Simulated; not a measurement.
# C₃H₅NO: one molecule under many settings, part 2 of 2

Gaussian basis; the settings change from run to run. Earlier steps stand in the parts before.

## 6. revPBE0/def2-SVP

This run has density fitting with cc-pVTZ-jkfit, D4 dispersion, the search for lower states set to light.

Contents of in.yaml:

```yaml
crystal:
  periodic: [false, false, false]
  atoms:
    - {symbol: N, position_ang: [-1.119095, 1.229394, -0.814386]}
    - {symbol: C, position_ang: [-0.272390, 0.295205, -0.276647]}
    - {symbol: C, position_ang: [0.003192, -0.834588, 0.276589]}
    - {symbol: O, position_ang: [-0.423712, -2.034343, 0.703386]}
    - {symbol: C, position_ang: [1.041665, 0.210947, 0.456562]}
    - {symbol: H, position_ang: [-1.948725, 0.836545, -1.233589]}
    - {symbol: H, position_ang: [-0.664896, 1.880567, -1.437171]}
    - {symbol: H, position_ang: [0.337219, -2.529432, 1.018787]}
    - {symbol: H, position_ang: [1.152575, 0.726505, 1.421085]}
    - {symbol: H, position_ang: [1.977368, 0.168200, -0.111618]}
basis:
  gaussian: {orbitals: def2-SVP, fitting: {mean_field: cc-pVTZ-jkfit}}
hamiltonian: {xc: {name: revPBE0}, dispersion: d4}
scf: {lower_state_search: light}
output: {forces: true}
```

Started as:

```console
dft run in.yaml --threads 2 --pin off --events-out ev --progress --plain --max-ram 4352MiB
```

Standard output (excerpt; [...] marks lines left out):

```text
Functional definition: revPBE0
  name "revPBE0"
  cite "Zhang & Yang, Phys. Rev. Lett. 80, 890 (1998) doi:10.1103/PhysRevLett.80.890"
  cite "Adamo & Barone, J. Chem. Phys. 110, 6158 (1999) doi:10.1063/1.478522"
  cite "Perdew, Burke & Ernzerhof, Phys. Rev. Lett. 77, 3865 (1996) doi:10.1103/PhysRevLett.77.3865"
[...]
545 factors; integrals over basis functions are off by at most 1.6e-1 eV
[...]
mean field -6718.75961086 eV, -246.9098615603 hartree, gradient 4.0e-5 eV, S^2 0.000000; 0 other end points of the search recorded, 0 dependent functions left out
[...]
reference -6718.75963780 eV, -246.9098625502 hartree; 19, 19 occupied and 76, 76 virtual orbitals, 545 factors
Total energy: -6719.14697589 eV, -246.9240969626 hartree
Atom 0 at    -1.119095     1.229394    -0.814386 Å, force     0.015553     0.026426     0.203159 eV/Å
Atom 1 at    -0.272390     0.295205    -0.276647 Å, force    -0.197243     0.664840    -0.341676 eV/Å
Atom 2 at     0.003192    -0.834588     0.276589 Å, force     0.101970    -0.834674     0.343171 eV/Å
Atom 3 at    -0.423712    -2.034343     0.703386 Å, force    -0.137123    -0.030204    -0.015746 eV/Å
Atom 4 at     1.041665     0.210947     0.456562 Å, force    -0.167420    -0.056495    -0.055633 eV/Å
Atom 5 at    -1.948725     0.836545    -1.233589 Å, force    -0.207507    -0.085606    -0.115617 eV/Å
Atom 6 at    -0.664896     1.880567    -1.437171 Å, force     0.096589     0.169538    -0.169007 eV/Å
Atom 7 at     0.337219    -2.529432     1.018787 Å, force     0.092652    -0.032026     0.027481 eV/Å
Atom 8 at     1.152575     0.726505     1.421085 Å, force     0.062773     0.170232     0.299897 eV/Å
Atom 9 at     1.977368     0.168200    -0.111618 Å, force     0.339755     0.007969    -0.176029 eV/Å
Dipole moment:     0.088017    -0.019657    -0.234838 e Å
```

Run time: 1.7 s. Hardware: 2 threads of AMD EPYC 7R43, shared host.

Largest force 0.908 eV/Å, dipole 1.21 D.

## 7. B3LYP/cc-pVDZ

Set apart from the defaults: D4 dispersion, the search for lower states set to full.

in.yaml, as its differences from that of step 6:

```diff
@@ -14,5 +14,5 @@
 basis:
-  gaussian: {orbitals: def2-SVP, fitting: {mean_field: cc-pVTZ-jkfit}}
-hamiltonian: {xc: {name: revPBE0}, dispersion: d4}
-scf: {lower_state_search: light}
+  gaussian: {orbitals: cc-pVDZ}
+hamiltonian: {xc: {name: B3LYP}, dispersion: d4}
+scf: {lower_state_search: full}
 output: {forces: true}
```

Launched as before.

Standard output (excerpt; [...] marks lines left out):

```text
Functional definition: B3LYP
  name "B3LYP"
  cite "Stephens, Devlin, Chabalowski & Frisch, J. Phys. Chem. 98, 11623 (1994) doi:10.1021/j100096a001"
  cite "Becke, Phys. Rev. A 38, 3098 (1988) doi:10.1103/PhysRevA.38.3098"
  cite "Lee, Yang & Parr, Phys. Rev. B 37, 785 (1988) doi:10.1103/PhysRevB.37.785"
  cite "Vosko, Wilk & Nusair, Can. J. Phys. 58, 1200 (1980) doi:10.1139/p80-159"
[...]
874 factors; integrals over basis functions are off by at most 1.1e-3 eV
[...]
mean field -6726.84822545 eV, -247.2071126640 hartree, gradient 3.1e-5 eV, S^2 0.000000; 0 other end points of the search recorded, 0 dependent functions left out
[...]
reference -6726.84844522 eV, -247.2071207402 hartree; 19, 19 occupied and 76, 76 virtual orbitals, 874 factors
Total energy: -6727.10988535 eV, -247.2167284879 hartree
Atom 0 at    -1.119095     1.229394    -0.814386 Å, force    -0.176134     0.258432     0.319226 eV/Å
Atom 1 at    -0.272390     0.295205    -0.276647 Å, force    -0.249365     0.507661    -0.427402 eV/Å
Atom 2 at     0.003192    -0.834588     0.276589 Å, force     0.144254    -0.659123     0.218856 eV/Å
Atom 3 at    -0.423712    -2.034343     0.703386 Å, force    -0.557200    -0.338755     0.033101 eV/Å
Atom 4 at     1.041665     0.210947     0.456562 Å, force     0.257084     0.133649     0.110535 eV/Å
Atom 5 at    -1.948725     0.836545    -1.233589 Å, force    -0.278306    -0.133878    -0.203566 eV/Å
Atom 6 at    -0.664896     1.880567    -1.437171 Å, force     0.150637     0.210628    -0.286157 eV/Å
Atom 7 at     0.337219    -2.529432     1.018787 Å, force     0.319649    -0.148083     0.110500 eV/Å
Atom 8 at     1.152575     0.726505     1.421085 Å, force     0.066878     0.166319     0.294505 eV/Å
Atom 9 at     1.977368     0.168200    -0.111618 Å, force     0.322503     0.003151    -0.169597 eV/Å
Dipole moment:     0.065811    -0.028781    -0.233859 e Å
```

Wall time 3.3 s (2 threads of AMD EPYC 7R43, shared host).

Largest force 0.709 eV/Å, dipole 1.18 D.

## 8. MP2/6-31++G**

This run has the search for lower states set to light.

in.yaml, as its differences from that of step 7:

```diff
@@ -14,5 +14,6 @@
 basis:
-  gaussian: {orbitals: cc-pVDZ}
-hamiltonian: {xc: {name: B3LYP}, dispersion: d4}
-scf: {lower_state_search: full}
+  gaussian: {orbitals: "6-31++G**"}
+hamiltonian: {xc: {name: HF}}
+correlation: {method: mp2}
+scf: {lower_state_search: light}
 output: {forces: true}
```

The command is unchanged.

Standard output (excerpt; [...] marks lines left out):

```text
Functional definition: HF
  name "HF"
  cite "Fock, Z. Phys. 61, 126 (1930) doi:10.1007/BF01340294"
  parent pbe
[...]
1132 factors; integrals over basis functions are off by at most 1.1e-3 eV
[...]
mean field -6686.63558545 eV, -245.7293254009 hartree, gradient 1.8e-6 eV, S^2 0.000000; 0 other end points of the search recorded, 0 dependent functions left out
5 core orbitals not correlated: weight in the atoms' cores, before any rotation towards them, 1.000 or more for the frozen orbitals, at most 0.000 for the correlated occupied ones
reference -6686.63558545 eV, -245.7293254009 hartree; 14, 14 occupied and 106, 106 virtual orbitals, 1132 factors
second order -20.81239986 eV of doubles, -0.00000000 eV of singles
[...]
Total energy: -6707.44798531 eV, -246.4941669887 hartree
Atom 0 at    -1.119095     1.229394    -0.814386 Å, force    -0.340419     0.434478    -0.098569 eV/Å
Atom 1 at    -0.272390     0.295205    -0.276647 Å, force    -0.060176     0.479229    -0.434524 eV/Å
Atom 2 at     0.003192    -0.834588     0.276589 Å, force     0.305466    -0.358801     0.108015 eV/Å
Atom 3 at    -0.423712    -2.034343     0.703386 Å, force    -0.487513    -0.609722     0.219331 eV/Å
Atom 4 at     1.041665     0.210947     0.456562 Å, force     0.588620     0.270700     0.252623 eV/Å
Atom 5 at    -1.948725     0.836545    -1.233589 Å, force    -0.088964    -0.038607    -0.038730 eV/Å
Atom 6 at    -0.664896     1.880567    -1.437171 Å, force     0.030649     0.055543    -0.057715 eV/Å
Atom 7 at     0.337219    -2.529432     1.018787 Å, force     0.211384    -0.169343     0.093508 eV/Å
Atom 8 at     1.152575     0.726505     1.421085 Å, force    -0.041977    -0.054526    -0.098132 eV/Å
Atom 9 at     1.977368     0.168200    -0.111618 Å, force    -0.117069    -0.008952     0.054193 eV/Å
Dipole moment:     0.175822    -0.017666    -0.232471 e Å
```

Wall time 4.7 s (2 threads of AMD EPYC 7R43, shared host).

Largest force 0.811 eV/Å, dipole 1.40 D.

## 9. BLYP/x2c-TZVPPall

in.yaml, as its differences from that of step 8:

```diff
@@ -14,6 +14,4 @@
 basis:
-  gaussian: {orbitals: "6-31++G**"}
-hamiltonian: {xc: {name: HF}}
-correlation: {method: mp2}
-scf: {lower_state_search: light}
+  gaussian: {orbitals: x2c-TZVPPall}
+hamiltonian: {xc: {name: BLYP}}
 output: {forces: true}
```

Launched as before.

Standard output (excerpt; [...] marks lines left out):

```text
Functional definition: BLYP
  name "BLYP"
  cite "Becke, Phys. Rev. A 38, 3098 (1988) doi:10.1103/PhysRevA.38.3098"
  cite "Lee, Yang & Parr, Phys. Rev. B 37, 785 (1988) doi:10.1103/PhysRevB.37.785"
[...]
1141 factors; their error is unknown
[...]
mean field -6730.83544860 eV, -247.3536404120 hartree, gradient 1.3e-5 eV, S^2 0.000000; 0 other end points of the search recorded, 0 dependent functions left out
[...]
reference -6730.83578773 eV, -247.3536528748 hartree; 19, 19 occupied and 206, 206 virtual orbitals, 1141 factors
Total energy: -6730.83578773 eV, -247.3536528748 hartree
Relativity: scalar
Atom 0 at    -1.119095     1.229394    -0.814386 Å, force    -0.266259     0.335535     0.122566 eV/Å
Atom 1 at    -0.272390     0.295205    -0.276647 Å, force    -0.148150     0.215737    -0.301636 eV/Å
Atom 2 at     0.003192    -0.834588     0.276589 Å, force     0.182451    -0.120895    -0.064717 eV/Å
Atom 3 at    -0.423712    -2.034343     0.703386 Å, force    -0.707425    -0.610509     0.161059 eV/Å
Atom 4 at     1.041665     0.210947     0.456562 Å, force     0.540251     0.225234     0.216109 eV/Å
Atom 5 at    -1.948725     0.836545    -1.233589 Å, force    -0.314086    -0.085995    -0.176188 eV/Å
Atom 6 at    -0.664896     1.880567    -1.437171 Å, force     0.110809     0.262071    -0.246239 eV/Å
Atom 7 at     0.337219    -2.529432     1.018787 Å, force     0.383888    -0.324528     0.193891 eV/Å
Atom 8 at     1.152575     0.726505     1.421085 Å, force     0.050255     0.094212     0.161225 eV/Å
Atom 9 at     1.977368     0.168200    -0.111618 Å, force     0.168267     0.009137    -0.066071 eV/Å
Dipole moment:     0.082189    -0.017126    -0.218684 e Å
```

Wall time 4.5 s (2 threads of AMD EPYC 7R43, shared host).

Largest force 0.948 eV/Å, dipole 1.13 D.

## 10. wB97X-V/def2-TZVP

This run has charge +1, multiplicity 2, restricted open-shell orbitals, high accuracy.

in.yaml, as its differences from that of step 9:

```diff
@@ -14,4 +14,6 @@
 basis:
-  gaussian: {orbitals: x2c-TZVPPall}
-hamiltonian: {xc: {name: BLYP}}
-output: {forces: true}
+  gaussian: {orbitals: def2-TZVP}
+total_charge: 1
+magnetization: {spin_polarized: false, initial_magnetization: 1}
+hamiltonian: {xc: {name: wB97X-V}}
+accuracy: high
```

The command is unchanged.

Standard output (excerpt; [...] marks lines left out):

```text
Functional definition: wB97X-V
  name "wB97X-V"
  cite "Mardirossian & Head-Gordon, Phys. Chem. Chem. Phys. 16, 9904 (2014) doi:10.1039/C3CP54374A"
  cite "Becke, J. Chem. Phys. 107, 8554 (1997) doi:10.1063/1.475007"
  cite "Vydrov & Van Voorhis, J. Chem. Phys. 133, 244103 (2010) doi:10.1063/1.3521275"
[...]
      + integral(e_c_pw_opposite_spin*poly(b97_u_opposite, cos0, cos1)) + vv10(b, c)
3356 factors; integrals over basis functions are off by at most 7.5e-9 eV
399 factors; integrals over basis functions are off by at most 2.3e-9 eV
[...]
mean field -6719.50149421 eV, -246.9371252707 hartree, gradient 6.7e-8 eV, S^2 0.750000; 0 other end points of the search recorded, 0 dependent functions left out
reference -6719.50149405 eV, -246.9371252647 hartree; 19, 18 occupied and 166, 167 virtual orbitals, 3356 factors
Total energy: -6719.50149405 eV, -246.9371252647 hartree
```

It took 72 s on 2 threads of AMD EPYC 7R43, shared host; peak memory 1.4 GiB.

## 11. All runs side by side

```tsv
level	charge	multiplicity	geometry	functions	energy (eV)	time
wB97X-V/def2-mTZVP	0	1	shaken	115	-6714.383	6.5 s
SPW92/cc-pVDZ	-1	2	shaken, point charge	95	-6661.838	1.9 s
rPW86-PBE/def2-TZVPD	0	1	relaxed	233	-6743.616	10 s
B3LYP/def2-TZVP	0	1	relaxed	185	-6729.409	5.5 s
revPBE0/def2-SVP	0	1	relaxed	95	-6719.147	1.7 s
B3LYP/cc-pVDZ	0	1	relaxed	95	-6727.110	3.3 s
MP2/6-31++G**	0	1	relaxed	125	-6707.448	4.7 s
BLYP/x2c-TZVPPall	0	1	relaxed	225	-6730.836	4.5 s
wB97X-V/def2-TZVP	1	2	relaxed	185	-6719.501	72 s
```

## 12. Summary of results

What follows sums up all 2 parts.

| quantity | value |
| --- | --- |
| runs | 9 |
| quickest | revPBE0/def2-SVP, 1.7 s |
| slowest | wB97X-V/def2-TZVP, 72 s |
| spread of total energies, same state and geometry | 36.2 eV |
| dipole, same state and geometry | 1.13 to 1.40 D |

In words: Run time spans a factor of 42, from revPBE0/def2-SVP to wB97X-V/def2-TZVP. The jobs differ in tasks and options as well as level. Total energies at one charge and spin differ by 36 eV between levels, so only differences within one level mean anything. At the PBE0-D4/def2-TZVP geometry and in the same state, runs without warnings or point charges leave forces up to 0.95 eV/Å (BLYP/x2c-TZVPPall), against 37.0 eV/Å where the atoms were moved. At that geometry and state the dipole changes by 25 % between the lowest and highest value.
